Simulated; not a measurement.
In DFT-PBEsol with PAW potentials, InAs in the zinc blende structure (F-43m) relaxes to a = 6.087 Å. In has 4 nearest neighbours from 2.64 Å (tetrahedral); As has 4 nearest neighbours from 2.64 Å (tetrahedral). Against the elements it lies at -0.20 eV/atom, with no fitted shifts.

Electronic character: no gap, with almost no states at the Fermi level (zero-gap or semimetallic). The screened hybrid HSE06 puts the gap at 0.42 eV (a hybrid on a coarse mesh can open a false gap in a semimetal). Gap from PBEsol with spin–orbit coupling: none (metallic).

An equation-of-state fit gives a bulk modulus of 55.6 GPa. The relaxed-ion elastic constants in GPa are C11 = 78.7, C12 = 44.1, C44 = 35.6. The elastic constants imply a Debye temperature near 238 K. The phonon dispersion is stable (no imaginary branch). The highest mode at Γ lies at 6.27 THz.

Measured, for comparison: gap (eV) 0.44 [E0, Γ; static lattice; as given in arXiv:2302.06325] against 0.00 (0.00 with spin–orbit coupling); a (Å) 6.047 [static lattice; 0 K; as given in Daniel Mejia-Rodriguez, S. B. Trickey, Physical review. B. (2018), arXiv:1807.09216] against 6.087; B₀ (GPa) 58.6 [static lattice; 0 K; as given in Daniel Mejia-Rodriguez, S. B. Trickey, Physical review. B. (2018), arXiv:1807.09216] against 55.6. The calculation is for a static lattice.

Symmetry was held in the PBEsol relaxation. As this level gives no gap, shear constants depend on the k-mesh and smearing (Fermi–Dirac, 0.1 eV here). As this level gives no gap, phonon frequencies hold no LO–TO term and depend on the k-mesh and smearing (Fermi–Dirac, 0.1 eV here). The references are the lowest solids computed at this level, not always the standard phases. Spin–orbit coupling is left out wherever it is not named.

Potentials: the earlier of the program's two PAW sets. The files were generated under PBE; for other functionals the program regenerates the frozen cores, and for LDA and PBEsol the local potential too.
